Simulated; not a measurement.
**CN (quartet): wave-function methods side by side at distance N1–C2 = 1.863 Å, cc-pVDZ**

Aim: climb from Hartree-Fock through coupled cluster and multireference methods for CN (quartet) at one geometry and basis, and see what each rung misses.

The runs use an electronic-structure code, Gaussian basis; cc-pVDZ, core rule «outside noble gas», up to 2 orbitals frozen.

To be run: UHF; CCSD(T) on ROHF; CCSD(T) on UHF; BCCD(T) on ROHF; CISD; CCSDT(Q) on ROHF; CCSDT(Q) on UHF; CASSCF and MRCISD+Q, 5 electrons in 5 orbitals; CASSCF and NEVPT2, 5 electrons in 5 orbitals; CASSCF and MRCISD+Q, 9 electrons in 8 orbitals; CASSCF and MRCISD+Q(relaxed), 9 electrons in 8 orbitals; CASSCF and NEVPT2, 9 electrons in 8 orbitals.

18 further runs of the same task are left out: 1 for a mislabelled method, 15 that didn't finish, 2 set aside as unsound or not needed.

## Step 1: The system

The geometry derives from a PBE0/def2-TZVP stationary point (not a proven minimum). One bond is set to the value named and the two fragments are kept rigid.

2 atoms, charge 0, spin multiplicity 4.

Atoms are counted from 1 here; the program's logs count them from 0.

No contacts short enough for the rule that draws bonds.

In the tables R marks a restricted open-shell determinant and U an unrestricted one; 'pair' is the active space of 5 electrons in 5 orbitals; 'valence' is the active space of 9 electrons in 8 orbitals; energies count from the table's Hartree-Fock row.

## Step 2: UHF

in.yaml

```yaml
crystal:
  periodic: [false, false, false]
  atoms:
    - {symbol: N, position_ang: [0.000000, 0.000000, 0.000000]}
    - {symbol: C, position_ang: [0.000000, 0.000000, 1.863000]}
basis:
  gaussian: {orbitals: cc-pVDZ}
magnetization: {spin_polarized: true, initial_magnetization: 3}
hamiltonian: {xc: hf}
output: {orbitals: {seedname: orbitals}}
```

Command:

```sh
dft run in.yaml --threads 1 --pin off --events-out ev --progress --plain --max-ram 2393MiB
```

Log:

```text
Functional definition: HF
  name "HF"
  cite "Fock, Z. Phys. 61, 126 (1930) doi:10.1007/BF01340294"
  parent pbe
  exchange = exact_x
  correlation = 0
273 factors; integrals over basis functions are off by at most 1.2e-3 eV
mean field evaluation 1: about -2503.6370 eV, gradient 1.0e1 eV
mean field evaluation 2: about -2503.6381 eV, gradient 1.0e1 eV
mean field evaluation 4: about -2504.5381 eV, gradient 2.0e0 eV
mean field evaluation 8: about -2504.7075 eV, gradient 6.0e-1 eV
mean field evaluation 16: about -2504.7459 eV, gradient 2.1e-5 eV
mean field evaluation 32: about -2504.7475 eV, gradient 2.0e-5 eV
mean field evaluation 64: about -2504.6036 eV, gradient 3.6e-1 eV
mean field evaluation 96: about -2504.5338 eV, gradient 1.1e0 eV
mean field evaluation 128: about -2504.7452 eV, gradient 1.1e-1 eV
mean field evaluation 160: about -2503.8453 eV, gradient 1.7e0 eV
mean field evaluation 192: about -2503.1700 eV, gradient 2.1e0 eV
mean field evaluation 224: about -2504.7459 eV, gradient 9.1e-3 eV
mean field evaluation 256: about -2498.4780 eV, gradient 1.3e0 eV
mean field -2504.74750638 eV, -92.0477730806 hartree, gradient 7.9e-6 eV, S^2 4.101125; 9 other end points of the search recorded, 0 dependent functions left out
reference -2504.74750638 eV, -92.0477730806 hartree; 8, 5 occupied and 20, 23 virtual orbitals, 273 factors
Total energy: -2504.74750638 eV, -92.0477730806 hartree
```

Wall time 0.48 s (1 thread of Intel Xeon Platinum 8375C at 2.90GHz, shared host).

From the report: ⟨S²⟩ of the determinant 4.101 (pure quartet: 3.75).

## Step 3: CCSD(T) on ROHF

in.yaml

```yaml
crystal:
  periodic: [false, false, false]
  atoms:
    - {symbol: N, position_ang: [0.000000, 0.000000, 0.000000]}
    - {symbol: C, position_ang: [0.000000, 0.000000, 1.863000]}
basis:
  gaussian: {orbitals: cc-pVDZ}
magnetization: {spin_polarized: false, initial_magnetization: 3}
correlation: {method: ccsd_t, electrons: outside_noble_gas}
output: {forces: true}
```

Launched as before.

Log, shortened:

```text
Functional definition: HF
  name "HF"
  cite "Fock, Z. Phys. 61, 126 (1930) doi:10.1007/BF01340294"
  parent pbe
[...]
273 factors; integrals over basis functions are off by at most 1.2e-3 eV
[...]
mean field -2504.24647377 eV, -92.0293604718 hartree, gradient 1.5e-6 eV, S^2 3.750000; 13 other end points of the search recorded, 0 dependent functions left out
[...]
determinant -2504.24647377 eV, -92.0293604718 hartree, with singles and doubles -2510.44630187 eV, -92.2571999522 hartree
determinant -2502.61302151 eV, -91.9693322083 hartree, with singles and doubles -2508.72775151 eV, -92.1940443914 hartree
determinant -2502.58487740 eV, -91.9682979316 hartree, with singles and doubles -2509.42844815 eV, -92.2197945180 hartree
determinant -2502.21207347 eV, -91.9545976398 hartree, with singles and doubles -2508.69171288 eV, -92.1927199961 hartree
[...]
determinant -2501.60856654 eV, -91.9324191692 hartree, with singles and doubles -2508.45662227 eV, -92.1840805756 hartree
2 core orbitals not correlated: weight in the atoms' cores, before any rotation towards them, 1.000 or more for the frozen orbitals, at most 0.000 for the correlated occupied ones
reference -2504.24647377 eV, -92.0293604718 hartree; 6, 3 occupied and 20, 23 virtual orbitals, 273 factors
second order -4.84034361 eV of doubles, -0.17081285 eV of singles
cycle   1  -6.19972630 eV  change    1.0e-4 eV  update   2.4e-3
[...]
cycle  13  -6.20321482 eV  change    4.7e-7 eV  update   4.7e-7
perturbative correction -0.21451587 eV, -0.0078833127 hartree
[...]
Total energy: -2510.66420446 eV, -92.2652077246 hartree
Atom 0 at     0.000000     0.000000     0.000000 Å, force    -0.000000     0.000000     2.400885 eV/Å
Atom 1 at     0.000000     0.000000     1.863000 Å, force    -0.000000    -0.000000    -2.400886 eV/Å
Dipole moment:     0.000000    -0.000000     0.066495 e Å
```

It took 2.7 s on 1 thread of Intel Xeon Platinum 8375C at 2.90GHz, shared host.

From the report: correlation -6.4177 eV; T1 0.034; largest double amplitude 0.16.

## Step 4: CCSD(T) on UHF

Changes to in.yaml since step 3:

```diff
@@ -7,3 +7,3 @@
   gaussian: {orbitals: cc-pVDZ}
-magnetization: {spin_polarized: false, initial_magnetization: 3}
+magnetization: {spin_polarized: true, initial_magnetization: 3}
 correlation: {method: ccsd_t, electrons: outside_noble_gas}
```

The command is unchanged.

Log, shortened:

```text
Functional definition: HF
  name "HF"
  cite "Fock, Z. Phys. 61, 126 (1930) doi:10.1007/BF01340294"
  parent pbe
[...]
273 factors; integrals over basis functions are off by at most 1.2e-3 eV
[...]
mean field -2504.74750638 eV, -92.0477730806 hartree, gradient 4.2e-6 eV, S^2 4.101126; 23 other end points of the search recorded, 0 dependent functions left out
determinant -2504.74750638 eV, -92.0477730806 hartree, with singles and doubles -2510.41586926 eV, -92.2560815743 hartree
determinant -2504.74590484 eV, -92.0477142250 hartree, with singles and doubles -2510.43785418 eV, -92.2568895054 hartree
determinant -2504.53708502 eV, -92.0400402382 hartree, with singles and doubles -2509.70548273 eV, -92.2299753508 hartree
determinant -2503.95580065 eV, -92.0186784318 hartree, with singles and doubles -2509.44193273 eV, -92.2202900670 hartree
[...]
determinant -2504.74590484 eV, -92.0477142250 hartree, with singles and doubles -2510.45090746 eV, -92.2573692045 hartree
2 core orbitals not correlated: weight in the atoms' cores, before any rotation towards them, 1.000 or more for the frozen orbitals, at most 0.000 for the correlated occupied ones
reference -2504.74590484 eV, -92.0477142250 hartree; 6, 3 occupied and 20, 23 virtual orbitals, 273 factors
second order -4.20460501 eV of doubles, -0.00000000 eV of singles
cycle   1  -5.70500602 eV  change   -3.4e-6 eV  update   5.8e-6
[...]
cycle   4  -5.70499611 eV  change    3.4e-6 eV  update   9.2e-7
perturbative correction -0.20435710 eV, -0.0075099850 hartree
[...]
Total energy: -2510.65525805 eV, -92.2648789501 hartree
Atom 0 at     0.000000     0.000000     0.000000 Å, force     0.000000    -0.000000     2.517611 eV/Å
Atom 1 at     0.000000     0.000000     1.863000 Å, force    -0.000000     0.000000    -2.517611 eV/Å
Dipole moment:    -0.000000     0.000000     0.065339 e Å
```

Wall time 4.3 s (1 thread of Intel Xeon Platinum 8375C at 2.90GHz, shared host).

From the report: ⟨S²⟩ of the determinant 4.056 (pure quartet: 3.75); correlation -5.9094 eV; T1 0.061; largest double amplitude 0.16.

## Step 5: BCCD(T) on ROHF

in.yaml

```yaml
crystal:
  periodic: [false, false, false]
  atoms:
    - {symbol: N, position_ang: [0.000000, 0.000000, 0.000000]}
    - {symbol: C, position_ang: [0.000000, 0.000000, 1.863000]}
basis:
  gaussian: {orbitals: cc-pVDZ}
magnetization: {spin_polarized: false, initial_magnetization: 3}
correlation: {method: bccd_t, electrons: outside_noble_gas}
```

Same command.

Log, shortened:

```text
Functional definition: HF
  name "HF"
  cite "Fock, Z. Phys. 61, 126 (1930) doi:10.1007/BF01340294"
  parent pbe
[...]
273 factors; integrals over basis functions are off by at most 1.2e-3 eV
[...]
mean field -2504.24647377 eV, -92.0293604718 hartree, gradient 1.5e-6 eV, S^2 3.750000; 13 other end points of the search recorded, 0 dependent functions left out
[...]
determinant -2504.24647377 eV, -92.0293604718 hartree, with singles and doubles -2510.44630187 eV, -92.2571999522 hartree
determinant -2502.61302151 eV, -91.9693322083 hartree, with singles and doubles -2508.72775151 eV, -92.1940443914 hartree
determinant -2502.58487740 eV, -91.9682979316 hartree, with singles and doubles -2509.42844815 eV, -92.2197945180 hartree
determinant -2502.21207347 eV, -91.9545976398 hartree, with singles and doubles -2508.69171288 eV, -92.1927199961 hartree
determinant -2501.95303423 eV, -91.9450781233 hartree, with singles and doubles -2508.72861920 eV, -92.1940762784 hartree
determinant -2501.65607237 eV, -91.9341649762 hartree, with singles and doubles -2508.36700317 eV, -92.1807871343 hartree
determinant -2501.60856654 eV, -91.9324191692 hartree, with singles and doubles -2508.45662227 eV, -92.1840805756 hartree
2 core orbitals not correlated: weight in the atoms' cores, before any rotation towards them, 1.000 or more for the frozen orbitals, at most 0.000 for the correlated occupied ones
reference -2504.24647377 eV, -92.0293604718 hartree; 6, 3 occupied and 20, 23 virtual orbitals, 273 factors
second order -4.84034361 eV of doubles, -0.17081285 eV of singles
cycle   1  -6.18328410 eV  change    1.7e-2 eV  update   1.3e-2
[...]
cycle  13  -6.17695634 eV  change    3.1e-6 eV  update   3.0e-6
perturbative correction -0.23353682 eV, -0.0085823199 hartree
Total energy: -2510.65696693 eV, -92.2649417502 hartree
```

Wall time 2 s (1 thread of Intel Xeon Platinum 8375C at 2.90GHz, shared host).

From the report: correlation -6.4105 eV; largest double amplitude 0.15.

## Step 6: CISD

Changes to in.yaml since step 5:

```diff
@@ -8,2 +8,2 @@
 magnetization: {spin_polarized: false, initial_magnetization: 3}
-correlation: {method: bccd_t, electrons: outside_noble_gas}
+correlation: {active_space: {ras: {orbitals: [3, 3, 20], electrons: 9, max_holes: 2, max_particles: 2}, fixed_orbitals: true}}
```

The command is unchanged.

Log:

```text
Functional definition: HF
  name "HF"
  cite "Fock, Z. Phys. 61, 126 (1930) doi:10.1007/BF01340294"
  parent pbe
  exchange = exact_x
  correlation = 0
273 factors; integrals over basis functions are off by at most 1.2e-3 eV
mean field evaluation 1: about -2503.2154 eV, gradient 1.0e1 eV
mean field evaluation 2: about -2503.2164 eV, gradient 1.0e1 eV
mean field evaluation 4: about -2504.2121 eV, gradient 1.6e0 eV
mean field evaluation 8: about -2504.2464 eV, gradient 8.7e-2 eV
mean field evaluation 16: about -2501.6504 eV, gradient 4.0e-1 eV
mean field evaluation 32: about -2497.5866 eV, gradient 2.0e1 eV
mean field evaluation 64: about -2504.1278 eV, gradient 4.5e0 eV
mean field evaluation 96: about -2502.5849 eV, gradient 1.1e-4 eV
mean field -2504.24647377 eV, -92.0293604718 hartree, gradient 1.5e-6 eV, S^2 3.750000; 10 other end points of the search recorded, 0 dependent functions left out
reference -2504.24647377 eV, -92.0293604718 hartree; 8, 5 occupied and 20, 23 virtual orbitals, 273 factors
state -2510.08268965 eV, -92.2438374494 hartree
Total energy: -2510.08268965 eV, -92.2438374494 hartree
```

Wall time 1.9 s (1 thread of Intel Xeon Platinum 8375C at 2.90GHz, shared host).

From the report: 12,548 determinants.

## Step 7: CCSDT(Q) on ROHF

Changes to in.yaml since step 6:

```diff
@@ -8,2 +8,2 @@
 magnetization: {spin_polarized: false, initial_magnetization: 3}
-correlation: {active_space: {ras: {orbitals: [3, 3, 20], electrons: 9, max_holes: 2, max_particles: 2}, fixed_orbitals: true}}
+correlation: {method: ccsdt_q, electrons: outside_noble_gas}
```

Launched as before.

Log, shortened:

```text
Functional definition: HF
  name "HF"
  cite "Fock, Z. Phys. 61, 126 (1930) doi:10.1007/BF01340294"
  parent pbe
[...]
487 factors; integrals over basis functions are off by at most 1.3e-7 eV
[...]
mean field -2504.24650021 eV, -92.0293614435 hartree, gradient 1.5e-6 eV, S^2 3.750000; 13 other end points of the search recorded, 0 dependent functions left out
[...]
determinant -2504.24650021 eV, -92.0293614435 hartree, with singles and doubles -2510.44634390 eV, -92.2572014968 hartree
determinant -2502.61306180 eV, -91.9693336892 hartree, with singles and doubles -2508.72781172 eV, -92.1940466038 hartree
determinant -2502.58490210 eV, -91.9682988392 hartree, with singles and doubles -2509.42847702 eV, -92.2197955788 hartree
determinant -2502.21211426 eV, -91.9545991387 hartree, with singles and doubles -2508.69176641 eV, -92.1927219631 hartree
determinant -2501.95307929 eV, -91.9450797790 hartree, with singles and doubles -2508.72867750 eV, -92.1940784209 hartree
determinant -2501.65611025 eV, -91.9341663684 hartree, with singles and doubles -2508.36705354 eV, -92.1807889853 hartree
determinant -2501.60860522 eV, -91.9324205908 hartree, with singles and doubles -2508.45667415 eV, -92.1840824819 hartree
2 core orbitals not correlated: weight in the atoms' cores, before any rotation towards them, 1.000 or more for the frozen orbitals, at most 0.000 for the correlated occupied ones
reference -2504.24650021 eV, -92.0293614435 hartree; 6, 3 occupied and 20, 23 virtual orbitals, 487 factors
second order -4.84036481 eV of doubles, -0.17081298 eV of singles
cycle   1  -5.73618487 eV  change   -7.2e-1 eV  update   8.9e-2
[...]
cycle  26  -6.48209698 eV  change   -4.8e-7 eV  update   3.2e-7
perturbative correction -0.01833870 eV, -0.0006739346 hartree
Total energy: -2510.74693588 eV, -92.2682480483 hartree
```

It took 8.5 s on 1 thread of Intel Xeon Platinum 8375C at 2.90GHz, shared host.

From the report: correlation -6.5004 eV; T1 0.036; largest double amplitude 0.17.

## Step 8: CCSDT(Q) on UHF

Changes to in.yaml since step 7:

```diff
@@ -7,3 +7,3 @@
   gaussian: {orbitals: cc-pVDZ}
-magnetization: {spin_polarized: false, initial_magnetization: 3}
+magnetization: {spin_polarized: true, initial_magnetization: 3}
 correlation: {method: ccsdt_q, electrons: outside_noble_gas}
```

Launched as before.

Log, shortened:

```text
Functional definition: HF
  name "HF"
  cite "Fock, Z. Phys. 61, 126 (1930) doi:10.1007/BF01340294"
  parent pbe
[...]
487 factors; integrals over basis functions are off by at most 1.3e-7 eV
[...]
mean field -2504.74753680 eV, -92.0477741985 hartree, gradient 4.3e-6 eV, S^2 4.101132; 23 other end points of the search recorded, 0 dependent functions left out
determinant -2504.74753680 eV, -92.0477741985 hartree, with singles and doubles -2510.41590929 eV, -92.2560830456 hartree
determinant -2504.74593509 eV, -92.0477153370 hartree, with singles and doubles -2510.43789566 eV, -92.2568910297 hartree
determinant -2504.53711787 eV, -92.0400414455 hartree, with singles and doubles -2509.70551859 eV, -92.2299766687 hartree
determinant -2503.95583532 eV, -92.0186797058 hartree, with singles and doubles -2509.44196118 eV, -92.2202911126 hartree
[...]
determinant -2501.93971511 eV, -91.9445886547 hartree, with singles and doubles -2508.33714298 eV, -92.1796897924 hartree
determinant -2501.85062283 eV, -91.9413145737 hartree, with singles and doubles -2506.64534295 eV, -92.1175172881 hartree
determinant -2504.74753680 eV, -92.0477741985 hartree, with singles and doubles -2510.45047867 eV, -92.2573534465 hartree
determinant -2504.74593509 eV, -92.0477153370 hartree, with singles and doubles -2510.45095023 eV, -92.2573707761 hartree
2 core orbitals not correlated: weight in the atoms' cores, before any rotation towards them, 1.000 or more for the frozen orbitals, at most 0.000 for the correlated occupied ones
reference -2504.74593509 eV, -92.0477153370 hartree; 6, 3 occupied and 20, 23 virtual orbitals, 487 factors
second order -4.20461458 eV of doubles, -0.00000000 eV of singles
cycle   1  -4.95442031 eV  change   -7.5e-1 eV  update   9.2e-2
[...]
cycle  29  -5.98549439 eV  change   -2.7e-7 eV  update   1.4e-7
perturbative correction -0.02008957 eV, -0.0007382782 hartree
Total energy: -2510.75151906 eV, -92.2684164769 hartree
```

It took 9.5 s on 1 thread of Intel Xeon Platinum 8375C at 2.90GHz, shared host.

From the report: ⟨S²⟩ of the determinant 4.056 (pure quartet: 3.75); correlation -6.0056 eV; T1 0.068; largest double amplitude 0.18.

## Step 9: CASSCF and MRCISD+Q, 5 electrons in 5 orbitals

in.yaml

```yaml
crystal:
  periodic: [false, false, false]
  atoms:
    - {symbol: N, position_ang: [0.000000, 0.000000, 0.000000]}
    - {symbol: C, position_ang: [0.000000, 0.000000, 1.863000]}
basis:
  gaussian: {orbitals: cc-pVDZ}
magnetization: {spin_polarized: false, initial_magnetization: 3}
correlation: {method: fic_mrcisd_q, electrons: outside_noble_gas, active_space: {window: {electrons: 5, orbitals: 5}}}
```

Launched as before.

Log, shortened:

```text
Functional definition: HF
  name "HF"
  cite "Fock, Z. Phys. 61, 126 (1930) doi:10.1007/BF01340294"
  parent pbe
[...]
273 factors; integrals over basis functions are off by at most 1.2e-3 eV
[...]
mean field -2504.24647377 eV, -92.0293604718 hartree, gradient 1.5e-6 eV, S^2 3.750000; 10 other end points of the search recorded, 0 dependent functions left out
reference -2504.24647377 eV, -92.0293604718 hartree; 8, 5 occupied and 20, 23 virtual orbitals, 273 factors
state -2505.57910415 eV, -92.0783337350 hartree
contracted CI cycle   1: correlation 0.00000000 eV, 0.0000000000 hartree, residual 1.86e1 eV
contracted CI cycle   2: correlation -4.57829900 eV, -0.1682493849 hartree, residual 2.91e0 eV
contracted CI cycle   3: correlation -4.73186794 eV, -0.1738929395 hartree, residual 9.57e-1 eV
contracted CI cycle   4: correlation -4.75147584 eV, -0.1746135164 hartree, residual 3.61e-1 eV
[...]
contracted CI cycle   4: correlation -4.95286633 eV, -0.1820144803 hartree, residual 5.19e-1 eV
contracted CI cycle   5: correlation -4.95958664 eV, -0.1822614474 hartree, residual 2.38e-1 eV
contracted CI cycle   6: correlation -4.96095831 eV, -0.1823118554 hartree, residual 9.92e-2 eV
contracted CI cycle   7: correlation -4.96116817 eV, -0.1823195675 hartree, residual 3.64e-2 eV
contracted CI cycle   8: correlation -4.96119365 eV, -0.1823205039 hartree, residual 1.41e-2 eV
contracted CI cycle   9: correlation -4.96119770 eV, -0.1823206525 hartree, residual 5.28e-3 eV
contracted CI cycle  10: correlation -4.96119836 eV, -0.1823206767 hartree, residual 2.00e-3 eV
contracted CI cycle  11: correlation -4.96119844 eV, -0.1823206797 hartree, residual 6.53e-4 eV
state -2505.01242718 eV, -92.0575087404 hartree; corrected -2510.48130954 eV, -92.2584864601 hartree
state -2505.57910415 eV, -92.0783337350 hartree; corrected -2510.74132643 eV, -92.2680419046 hartree
Total energy: -2510.74132643 eV, -92.2680419046 hartree
```

Wall time 2.9 s (1 thread of Intel Xeon Platinum 8375C at 2.90GHz, shared host).

From the report: 9 determinants; active occupations 1.86, 1.01, 1.00, 0.99, 0.14.

## Step 10: CASSCF and NEVPT2, 5 electrons in 5 orbitals

Changes to in.yaml since step 9:

```diff
@@ -8,2 +8,2 @@
 magnetization: {spin_polarized: false, initial_magnetization: 3}
-correlation: {method: fic_mrcisd_q, electrons: outside_noble_gas, active_space: {window: {electrons: 5, orbitals: 5}}}
+correlation: {method: sc_nevpt2, electrons: outside_noble_gas, active_space: {window: {electrons: 5, orbitals: 5}}}
```

Same command.

Log, shortened:

```text
Functional definition: HF
  name "HF"
  cite "Fock, Z. Phys. 61, 126 (1930) doi:10.1007/BF01340294"
  parent pbe
[...]
273 factors; integrals over basis functions are off by at most 1.2e-3 eV
[...]
mean field -2504.24647377 eV, -92.0293604718 hartree, gradient 1.5e-6 eV, S^2 3.750000; 10 other end points of the search recorded, 0 dependent functions left out
reference -2504.24647377 eV, -92.0293604718 hartree; 8, 5 occupied and 20, 23 virtual orbitals, 273 factors
state -2505.57910415 eV, -92.0783337350 hartree
state -2505.57910415 eV, -92.0783337350 hartree; corrected -2509.60308037 eV, -92.2262121336 hartree
state -2504.82581991 eV, -92.0506510497 hartree
state -2504.82581991 eV, -92.0506510497 hartree; corrected -2509.36758892 eV, -92.2175579825 hartree
state -2505.57910415 eV, -92.0783337350 hartree; corrected -2509.60308037 eV, -92.2262121336 hartree
state -2505.01242718 eV, -92.0575087404 hartree
state -2505.01242718 eV, -92.0575087404 hartree; corrected -2509.19432035 eV, -92.2111904799 hartree
state -2505.57910415 eV, -92.0783337350 hartree; corrected -2509.60308037 eV, -92.2262121336 hartree
Total energy: -2509.60308037 eV, -92.2262121336 hartree
```

Wall time 1.4 s (1 thread of Intel Xeon Platinum 8375C at 2.90GHz, shared host).

From the report: 9 determinants; active occupations 1.86, 1.01, 1.00, 0.99, 0.14.

(Continued in part 2 of 2.)
